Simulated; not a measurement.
# BHCl (doublet): PBE, r2SCAN, PBE0, B3LYP, wB97M-V, B2PLYP, RPA-PBE over vertical spin and charge gaps, cc-pVDZ, part 2 of 3

Gaussian basis; cc-pVDZ, all electrons in the functionals, frozen cores in the correlation of double hybrids and RPA. The steps go on from the part before.

**13. PBE0, charge 1, triplet**

File in.yaml:

```yaml
crystal:
  periodic: [false, false, false]
  atoms:
    - {symbol: B, position_ang: [0.000000, -0.186113, 1.254645]}
    - {symbol: Cl, position_ang: [0.000000, 0.036461, -0.440547]}
    - {symbol: H, position_ang: [0.000000, 0.713740, 2.038566]}
basis:
  gaussian: {orbitals: cc-pVDZ}
total_charge: 1
magnetization: {spin_polarized: true, initial_magnetization: 2}
hamiltonian: {xc: {name: PBE0}}
output: {forces: true, orbitals: {seedname: orbitals}}
```

Run with:

```console
$ dft run in.yaml --threads 1 --pin off --events-out ev --progress --plain --max-ram 4096MiB --backend cpu
```

The program printed:

```text
Functional definition: PBE0
  name "PBE0"
  cite "Adamo & Barone, J. Chem. Phys. 110, 6158 (1999) doi:10.1063/1.478522"
  cite "Perdew, Burke & Ernzerhof, Phys. Rev. Lett. 77, 3865 (1996) doi:10.1103/PhysRevLett.77.3865"
  parent pbe
  parameter a = 0.25
  parameter kappa = 0.804
  parameter beta = 0.06672455060314922
  exchange = (1 - a)*pbe_x(kappa = kappa, mu = beta*pi^2/3) + a*exact_x
  correlation = pbe_c(beta = beta)
370 factors; integrals over basis functions are off by at most 9.2e-4 eV
mean field evaluation 1: about -13195.2253 eV, gradient 1.0e1 eV
mean field evaluation 2: about -13195.7035 eV, gradient 6.3e0 eV
mean field evaluation 4: about -13195.9259 eV, gradient 1.0e0 eV
mean field evaluation 8: about -13196.0281 eV, gradient 4.5e-2 eV
mean field evaluation 16: about -13196.0281 eV, gradient 1.9e-4 eV
mean field -13196.02813898 eV, -484.9450895185 hartree, gradient 2.3e-5 eV, S^2 2.003744; 1 other end points of the search recorded, 0 dependent functions left out
the calculation of the forces begins
reference -13196.02815850 eV, -484.9450902357 hartree; 12, 10 occupied and 25, 27 virtual orbitals, 370 factors
Total energy: -13196.02815850 eV, -484.9450902357 hartree
Atom 0 at     0.000000    -0.186113     1.254645 Å, force     0.000000    -2.189137     1.878129 eV/Å
Atom 1 at     0.000000     0.036461    -0.440547 Å, force    -0.000000     0.895253    -1.752171 eV/Å
Atom 2 at     0.000000     0.713740     2.038566 Å, force     0.000000     1.293884    -0.125958 eV/Å
Dipole moment:    -0.000000     0.084616     0.291706 e Å
```

It took 0.96 s on 1 thread of AMD EPYC 7R13, shared host.

From the report: ⟨S²⟩ of the determinant 2.004 (pure triplet: 2.00).

From charge 0, doublet: +291.8 kcal/mol.

**14. B3LYP, charge 0, doublet**

File in.yaml:

```yaml
crystal:
  periodic: [false, false, false]
  atoms:
    - {symbol: B, position_ang: [0.000000, -0.186113, 1.254645]}
    - {symbol: Cl, position_ang: [0.000000, 0.036461, -0.440547]}
    - {symbol: H, position_ang: [0.000000, 0.713740, 2.038566]}
basis:
  gaussian: {orbitals: cc-pVDZ}
magnetization: {spin_polarized: true, initial_magnetization: 1}
hamiltonian: {xc: {name: B3LYP}}
```

The command is unchanged.

The program printed (excerpt; [...] marks lines left out):

```text
Functional definition: B3LYP
  name "B3LYP"
  cite "Stephens, Devlin, Chabalowski & Frisch, J. Phys. Chem. 98, 11623 (1994) doi:10.1021/j100096a001"
  cite "Becke, Phys. Rev. A 38, 3098 (1988) doi:10.1103/PhysRevA.38.3098"
  cite "Lee, Yang & Parr, Phys. Rev. B 37, 785 (1988) doi:10.1103/PhysRevB.37.785"
  cite "Vosko, Wilk & Nusair, Can. J. Phys. 58, 1200 (1980) doi:10.1139/p80-159"
[...]
370 factors; integrals over basis functions are off by at most 9.2e-4 eV
[...]
mean field -13214.30034813 eV, -485.6165808194 hartree, gradient 5.2e-5 eV, S^2 0.751796; 0 other end points of the search recorded, 0 dependent functions left out
reference -13214.30052317 eV, -485.6165872518 hartree; 12, 11 occupied and 25, 26 virtual orbitals, 370 factors
Total energy: -13214.30052317 eV, -485.6165872518 hartree
```

Run time: 0.6 s. Hardware: 1 thread of AMD EPYC 7R13, shared host.

From the report: ⟨S²⟩ of the determinant 0.752 (pure doublet: 0.75).

**15. B3LYP, charge 0, quartet**

in.yaml: that of step 14 with these lines changed.

```diff
@@ -8,3 +8,3 @@
   gaussian: {orbitals: cc-pVDZ}
-magnetization: {spin_polarized: true, initial_magnetization: 1}
+magnetization: {spin_polarized: true, initial_magnetization: 3}
 hamiltonian: {xc: {name: B3LYP}}
```

Launched as before.

The program printed (excerpt; [...] marks lines left out):

```text
Functional definition: B3LYP
  name "B3LYP"
  cite "Stephens, Devlin, Chabalowski & Frisch, J. Phys. Chem. 98, 11623 (1994) doi:10.1021/j100096a001"
  cite "Becke, Phys. Rev. A 38, 3098 (1988) doi:10.1103/PhysRevA.38.3098"
  cite "Lee, Yang & Parr, Phys. Rev. B 37, 785 (1988) doi:10.1103/PhysRevB.37.785"
  cite "Vosko, Wilk & Nusair, Can. J. Phys. 58, 1200 (1980) doi:10.1139/p80-159"
[...]
370 factors; integrals over basis functions are off by at most 9.2e-4 eV
[...]
mean field -13208.46998497 eV, -485.4023189250 hartree, gradient 1.4e-5 eV, S^2 3.753803; 1 other end points of the search recorded, 0 dependent functions left out
reference -13208.47016812 eV, -485.4023256559 hartree; 13, 10 occupied and 24, 27 virtual orbitals, 370 factors
Total energy: -13208.47016812 eV, -485.4023256559 hartree
```

It took 0.78 s on 1 thread of AMD EPYC 7R13, shared host.

From the report: ⟨S²⟩ of the determinant 3.754 (pure quartet: 3.75).

From charge 0, doublet: +134.5 kcal/mol.

**16. B3LYP, charge 1, singlet**

in.yaml: that of step 15 with these lines changed.

```diff
@@ -8,3 +8,3 @@
   gaussian: {orbitals: cc-pVDZ}
-magnetization: {spin_polarized: true, initial_magnetization: 3}
+total_charge: 1
 hamiltonian: {xc: {name: B3LYP}}
```

Launched as before.

The program printed (excerpt; [...] marks lines left out):

```text
Functional definition: B3LYP
  name "B3LYP"
  cite "Stephens, Devlin, Chabalowski & Frisch, J. Phys. Chem. 98, 11623 (1994) doi:10.1021/j100096a001"
  cite "Becke, Phys. Rev. A 38, 3098 (1988) doi:10.1103/PhysRevA.38.3098"
  cite "Lee, Yang & Parr, Phys. Rev. B 37, 785 (1988) doi:10.1103/PhysRevB.37.785"
  cite "Vosko, Wilk & Nusair, Can. J. Phys. 58, 1200 (1980) doi:10.1139/p80-159"
[...]
370 factors; integrals over basis functions are off by at most 9.2e-4 eV
[...]
mean field -13205.53631238 eV, -485.2945084459 hartree, gradient 1.4e-5 eV, S^2 0.000000; 0 other end points of the search recorded, 0 dependent functions left out
reference -13205.53648682 eV, -485.2945148565 hartree; 11, 11 occupied and 26, 26 virtual orbitals, 370 factors
Total energy: -13205.53648682 eV, -485.2945148565 hartree
```

Wall time 0.36 s (1 thread of AMD EPYC 7R13, shared host).

From charge 0, doublet: +202.1 kcal/mol.

**17. B3LYP, charge 1, triplet**

in.yaml: that of step 16 with these lines changed.

```diff
@@ -9,2 +9,3 @@
 total_charge: 1
+magnetization: {spin_polarized: true, initial_magnetization: 2}
 hamiltonian: {xc: {name: B3LYP}}
```

Same command.

The program printed (excerpt; [...] marks lines left out):

```text
Functional definition: B3LYP
  name "B3LYP"
  cite "Stephens, Devlin, Chabalowski & Frisch, J. Phys. Chem. 98, 11623 (1994) doi:10.1021/j100096a001"
  cite "Becke, Phys. Rev. A 38, 3098 (1988) doi:10.1103/PhysRevA.38.3098"
  cite "Lee, Yang & Parr, Phys. Rev. B 37, 785 (1988) doi:10.1103/PhysRevB.37.785"
  cite "Vosko, Wilk & Nusair, Can. J. Phys. 58, 1200 (1980) doi:10.1139/p80-159"
[...]
370 factors; integrals over basis functions are off by at most 9.2e-4 eV
[...]
mean field -13201.65741870 eV, -485.1519617324 hartree, gradient 1.9e-5 eV, S^2 2.003214; 1 other end points of the search recorded, 0 dependent functions left out
reference -13201.65759509 eV, -485.1519682147 hartree; 12, 10 occupied and 25, 27 virtual orbitals, 370 factors
Total energy: -13201.65759509 eV, -485.1519682147 hartree
```

It took 0.69 s on 1 thread of AMD EPYC 7R13, shared host.

From the report: ⟨S²⟩ of the determinant 2.003 (pure triplet: 2.00).

From charge 0, doublet: +291.6 kcal/mol.

**18. wB97M-V, charge 0, doublet**

in.yaml: that of step 17 with these lines changed.

```diff
@@ -8,4 +8,4 @@
   gaussian: {orbitals: cc-pVDZ}
-total_charge: 1
-magnetization: {spin_polarized: true, initial_magnetization: 2}
-hamiltonian: {xc: {name: B3LYP}}
+magnetization: {spin_polarized: true, initial_magnetization: 1}
+hamiltonian: {xc: {name: wB97M-V}}
+output: {orbitals: {seedname: orbitals}}
```

Launched as before.

The program printed (excerpt; [...] marks lines left out):

```text
Functional definition: wB97M-V
  name "wB97M-V"
  cite "Mardirossian & Head-Gordon, J. Chem. Phys. 144, 214110 (2016) doi:10.1063/1.4952647"
  cite "Becke, J. Chem. Phys. 107, 8554 (1997) doi:10.1063/1.475007"
  cite "Vydrov & Van Voorhis, J. Chem. Phys. 133, 244103 (2010) doi:10.1063/1.3521275"
  # Of w^i u^j: cxij and so on, Table III.
[...]
  gx(w, u) = 1 - cx + cx01*u + cx10*w
[...]
370 factors; integrals over basis functions are off by at most 9.2e-4 eV
105 factors; integrals over basis functions are off by at most 2.2e-5 eV
[...]
mean field -13212.63391201 eV, -485.5553404216 hartree, gradient 5.7e-5 eV, S^2 0.751616; 0 other end points of the search recorded, 0 dependent functions left out
reference -13212.63393860 eV, -485.5553413988 hartree; 12, 11 occupied and 25, 26 virtual orbitals, 370 factors
Total energy: -13212.63393860 eV, -485.5553413988 hartree
```

Run time: 2.1 s. Hardware: 1 thread of AMD EPYC 7R13, shared host.

From the report: ⟨S²⟩ of the determinant 0.752 (pure doublet: 0.75).

**19. wB97M-V, charge 0, quartet**

in.yaml: that of step 18 with these lines changed.

```diff
@@ -8,4 +8,4 @@
   gaussian: {orbitals: cc-pVDZ}
-magnetization: {spin_polarized: true, initial_magnetization: 1}
+magnetization: {spin_polarized: true, initial_magnetization: 3}
 hamiltonian: {xc: {name: wB97M-V}}
-output: {orbitals: {seedname: orbitals}}
+output: {forces: true, orbitals: {seedname: orbitals}}
```

Same command.

The program printed:

```text
Functional definition: wB97M-V
  name "wB97M-V"
  cite "Mardirossian & Head-Gordon, J. Chem. Phys. 144, 214110 (2016) doi:10.1063/1.4952647"
  cite "Becke, J. Chem. Phys. 107, 8554 (1997) doi:10.1063/1.475007"
  cite "Vydrov & Van Voorhis, J. Chem. Phys. 133, 244103 (2010) doi:10.1063/1.3521275"
  # Of w^i u^j: cxij and so on, Table III.
  parameter omega = 0.3/bohr
  parameter cx = 0.15
  parameter cx01 = 1.007
  parameter cx10 = 0.259
  parameter css00 = 0.443
  parameter css04 = -1.437
  parameter css10 = -4.535
  parameter css20 = -3.390
  parameter css43 = 4.278
  parameter cos00 = 1.000
  parameter cos10 = 1.358
  parameter cos20 = 2.924
  parameter cos21 = -8.812
  parameter cos60 = -1.390
  parameter cos61 = 9.142
  parameter b = 6.0
  parameter c = 0.01
  gx(w, u) = 1 - cx + cx01*u + cx10*w
  gss(w, u) = css00 + css04*u^4 + css10*w + css20*w^2 + css43*w^4*u^3
  gos(w, u) = cos00 + cos10*w + (cos20 + cos21*u)*w^2 + (cos60 + cos61*u)*w^6
  exchange = spin_sum(e_x_unif_sr(omega)*gx(b97_w, b97_u_x)) + cx*exact_x_sr(omega) + exact_x_lr(omega)
  correlation = spin_sum(e_c_pw_mod_same_spin*gss(b97_w, b97_u_same))
      + integral(e_c_pw_mod_opposite_spin*gos(b97_w_opposite, b97_u_opposite)) + vv10(b, c)
370 factors; integrals over basis functions are off by at most 9.2e-4 eV
105 factors; integrals over basis functions are off by at most 2.2e-5 eV
mean field evaluation 1: about -13204.6533 eV, gradient 1.4e1 eV
mean field evaluation 2: about -13205.5908 eV, gradient 1.2e1 eV
mean field evaluation 4: about -13206.4651 eV, gradient 6.2e-1 eV
mean field evaluation 8: about -13206.5400 eV, gradient 1.6e-1 eV
mean field evaluation 16: about -13206.5422 eV, gradient 4.6e-3 eV
mean field evaluation 32: about -13206.5217 eV, gradient 1.4e0 eV
mean field -13206.54215298 eV, -485.3314724062 hartree, gradient 2.4e-5 eV, S^2 3.753799; 3 other end points of the search recorded, 0 dependent functions left out
the calculation of the forces begins
reference -13206.54217897 eV, -485.3314733612 hartree; 13, 10 occupied and 24, 27 virtual orbitals, 370 factors
Total energy: -13206.54217897 eV, -485.3314733612 hartree
Atom 0 at     0.000000    -0.186113     1.254645 Å, force     0.000000    -3.309791     2.627737 eV/Å
Atom 1 at     0.000000     0.036461    -0.440547 Å, force    -0.000000     1.307002    -2.538074 eV/Å
Atom 2 at     0.000000     0.713740     2.038566 Å, force    -0.000000     2.002789    -0.089663 eV/Å
Dipole moment:     0.000000     0.220250    -0.403902 e Å
```

Run time: 4 s. Hardware: 1 thread of AMD EPYC 7R13, shared host.

From the report: ⟨S²⟩ of the determinant 3.754 (pure quartet: 3.75).

From charge 0, doublet: +140.5 kcal/mol.

**20. wB97M-V, charge 1, singlet**

in.yaml: that of step 19 with these lines changed.

```diff
@@ -8,3 +8,3 @@
   gaussian: {orbitals: cc-pVDZ}
-magnetization: {spin_polarized: true, initial_magnetization: 3}
+total_charge: 1
 hamiltonian: {xc: {name: wB97M-V}}
```

The command is unchanged.

The program printed (excerpt; [...] marks lines left out):

```text
Functional definition: wB97M-V
  name "wB97M-V"
  cite "Mardirossian & Head-Gordon, J. Chem. Phys. 144, 214110 (2016) doi:10.1063/1.4952647"
  cite "Becke, J. Chem. Phys. 107, 8554 (1997) doi:10.1063/1.475007"
  cite "Vydrov & Van Voorhis, J. Chem. Phys. 133, 244103 (2010) doi:10.1063/1.3521275"
  # Of w^i u^j: cxij and so on, Table III.
[...]
  gx(w, u) = 1 - cx + cx01*u + cx10*w
[...]
reference -13204.08690227 eV, -485.2412436067 hartree; 11, 11 occupied and 26, 26 virtual orbitals, 370 factors
Total energy: -13204.08690227 eV, -485.2412436067 hartree
Atom 0 at     0.000000    -0.186113     1.254645 Å, force     0.000000     2.549927    -4.175878 eV/Å
Atom 1 at     0.000000     0.036461    -0.440547 Å, force    -0.000000    -1.552110     2.818309 eV/Å
Atom 2 at     0.000000     0.713740     2.038566 Å, force    -0.000000    -0.997816     1.357569 eV/Å
Dipole moment:     0.000000    -0.145635     0.807537 e Å
```

It took 1.2 s on 1 thread of AMD EPYC 7R13, shared host.

From charge 0, doublet: +197.1 kcal/mol.

**21. wB97M-V, charge 1, triplet**

in.yaml: that of step 20 with these lines changed.

```diff
@@ -9,2 +9,3 @@
 total_charge: 1
+magnetization: {spin_polarized: true, initial_magnetization: 2}
 hamiltonian: {xc: {name: wB97M-V}}
```

The command is unchanged.

The program printed:

```text
Functional definition: wB97M-V
  name "wB97M-V"
  cite "Mardirossian & Head-Gordon, J. Chem. Phys. 144, 214110 (2016) doi:10.1063/1.4952647"
  cite "Becke, J. Chem. Phys. 107, 8554 (1997) doi:10.1063/1.475007"
  cite "Vydrov & Van Voorhis, J. Chem. Phys. 133, 244103 (2010) doi:10.1063/1.3521275"
  # Of w^i u^j: cxij and so on, Table III.
  parameter omega = 0.3/bohr
  parameter cx = 0.15
  parameter cx01 = 1.007
  parameter cx10 = 0.259
  parameter css00 = 0.443
  parameter css04 = -1.437
  parameter css10 = -4.535
  parameter css20 = -3.390
  parameter css43 = 4.278
  parameter cos00 = 1.000
  parameter cos10 = 1.358
  parameter cos20 = 2.924
  parameter cos21 = -8.812
  parameter cos60 = -1.390
  parameter cos61 = 9.142
  parameter b = 6.0
  parameter c = 0.01
  gx(w, u) = 1 - cx + cx01*u + cx10*w
  gss(w, u) = css00 + css04*u^4 + css10*w + css20*w^2 + css43*w^4*u^3
  gos(w, u) = cos00 + cos10*w + (cos20 + cos21*u)*w^2 + (cos60 + cos61*u)*w^6
  exchange = spin_sum(e_x_unif_sr(omega)*gx(b97_w, b97_u_x)) + cx*exact_x_sr(omega) + exact_x_lr(omega)
  correlation = spin_sum(e_c_pw_mod_same_spin*gss(b97_w, b97_u_same))
      + integral(e_c_pw_mod_opposite_spin*gos(b97_w_opposite, b97_u_opposite)) + vv10(b, c)
370 factors; integrals over basis functions are off by at most 9.2e-4 eV
105 factors; integrals over basis functions are off by at most 2.2e-5 eV
mean field evaluation 1: about -13198.8299 eV, gradient 1.0e1 eV
mean field evaluation 2: about -13199.3930 eV, gradient 7.5e0 eV
mean field evaluation 4: about -13199.7828 eV, gradient 9.4e-1 eV
mean field evaluation 8: about -13199.9025 eV, gradient 1.3e-1 eV
mean field evaluation 16: about -13199.9045 eV, gradient 2.2e-3 eV
mean field -13199.90448715 eV, -485.0875426860 hartree, gradient 1.2e-5 eV, S^2 2.002381; 1 other end points of the search recorded, 0 dependent functions left out
the calculation of the forces begins
reference -13199.90451361 eV, -485.0875436586 hartree; 12, 10 occupied and 25, 27 virtual orbitals, 370 factors
Total energy: -13199.90451361 eV, -485.0875436586 hartree
Atom 0 at     0.000000    -0.186113     1.254645 Å, force     0.000000    -1.901988     2.385716 eV/Å
Atom 1 at     0.000000     0.036461    -0.440547 Å, force    -0.000000     0.899570    -2.078409 eV/Å
Atom 2 at     0.000000     0.713740     2.038566 Å, force    -0.000000     1.002418    -0.307307 eV/Å
Dipole moment:    -0.000000     0.073000     0.241903 e Å
```

Run time: 3.5 s. Hardware: 1 thread of AMD EPYC 7R13, shared host.

From the report: ⟨S²⟩ of the determinant 2.002 (pure triplet: 2.00).

From charge 0, doublet: +293.5 kcal/mol.

**22. B2PLYP, charge 0, doublet**

File in.yaml:

```yaml
crystal:
  periodic: [false, false, false]
  atoms:
    - {symbol: B, position_ang: [0.000000, -0.186113, 1.254645]}
    - {symbol: Cl, position_ang: [0.000000, 0.036461, -0.440547]}
    - {symbol: H, position_ang: [0.000000, 0.713740, 2.038566]}
basis:
  gaussian: {orbitals: cc-pVDZ}
magnetization: {spin_polarized: true, initial_magnetization: 1}
hamiltonian: {xc: {name: B2PLYP}}
correlation: {electrons: outside_noble_gas}
```

The command is unchanged.

The program printed (excerpt; [...] marks lines left out):

```text
Functional definition: B2PLYP
  name "B2PLYP"
  cite "Grimme, J. Chem. Phys. 124, 034108 (2006) doi:10.1063/1.2148954"
  cite "Becke, Phys. Rev. A 38, 3098 (1988) doi:10.1103/PhysRevA.38.3098"
  cite "Lee, Yang & Parr, Phys. Rev. B 37, 785 (1988) doi:10.1103/PhysRevB.37.785"
[...]
370 factors; integrals over basis functions are off by at most 9.2e-4 eV
[...]
mean field -13207.16124895 eV, -485.3542237636 hartree, gradient 2.9e-6 eV, S^2 0.752529; 0 other end points of the search recorded, 0 dependent functions left out
6 core orbitals not correlated: weight in the atoms' cores, before any rotation towards them, 1.000 or more for the frozen orbitals, at most 0.000 for the correlated occupied ones
reference -13207.16136042 eV, -485.3542278601 hartree; 6, 5 occupied and 25, 26 virtual orbitals, 370 factors
second order -6.65471838 eV of doubles, -0.00000000 eV of singles
Total energy: -13208.95813439 eV, -485.4202580853 hartree
```

It took 0.72 s on 1 thread of AMD EPYC 7R13, shared host.

From the report: ⟨S²⟩ of the determinant 0.753 (pure doublet: 0.75).

(Continued in part 3 of 3.)
